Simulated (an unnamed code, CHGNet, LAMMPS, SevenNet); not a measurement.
**Ladder of methods for the elastic constant C11 of fcc Ir**

Reference value: 590 GPa (measured, temperature not stated, not corrected to a static lattice; as tabulated in Mehl and Papaconstantopoulos (1996), arXiv:mtrl-th/9602003).

| level (code) | value (GPa) | cell (Å³/atom) |
|---|---|---|
| MEAM library.meam-Ir (LAMMPS) | 600 | 14.16 |
| CHGNet 0.3.0 (CHGNet) | … | 14.56 |
| CHGNet-r²SCAN (CHGNet) | 457 | 14.30 |
| SevenNet-0 (SevenNet) | … | 14.58 |
| LDA (unnamed code) | 672 | 13.84 |
| PBE (unnamed code) | 584 | 14.50 |
| PBEsol (unnamed code) | … | 14.05 |
| r²SCAN (unnamed code) | 633 | 14.20 |
| HSE06 (unnamed code) | 670 | 13.99 |

Complete the blanks.


- CHGNet 0.3.0 (CHGNet), value (GPa): 424
- SevenNet-0 (SevenNet), value (GPa): 370
- PBEsol (unnamed code), value (GPa): 646

Differences against the reference: MEAM library.meam-Ir +1.7 %, CHGNet 0.3.0 -28 %, CHGNet-r²SCAN -23 %, SevenNet-0 -37 %, LDA +13.9 %, PBE -1.0 %, PBEsol +9.5 %, r²SCAN +7.3 %, HSE06 +13.6 %.

Leaving aside MEAM library.meam-Ir, which can be fitted to such values or carry a doubt: The reference's temperature isn't stated, so close values are not ranked against it. Off by more than 25 % (a bound picked here): CHGNet 0.3.0 (-28 %), SevenNet-0 (-37 %).

The measured value isn't corrected to a static lattice, so vibrations enter the comparison. A static lattice is as a rule stiffer than a warm one, by over a tenth in soft solids.  Density-functional levels without +SOC have no spin–orbit coupling. HSE06: hybrids on metals are sensitive to the k mesh. Each level is taken at its own relaxed cell. Cutoffs and k meshes differ between the levels. The unnamed code's density-functional and Hartree–Fock values are scalar-relativistic unless marked +SOC, with PAW data made under PBE.

Empirical potentials (MEAM library.meam-Ir) are fitted to chosen data, which need not cover the solid at hand: agreement can be built in, and what lay outside the fit can be far off. Machine-learned potentials (CHGNet 0.3.0, CHGNet-r²SCAN, SevenNet-0) are trained on DFT data, which may include these solids.

Differences are worked out from the printed values.
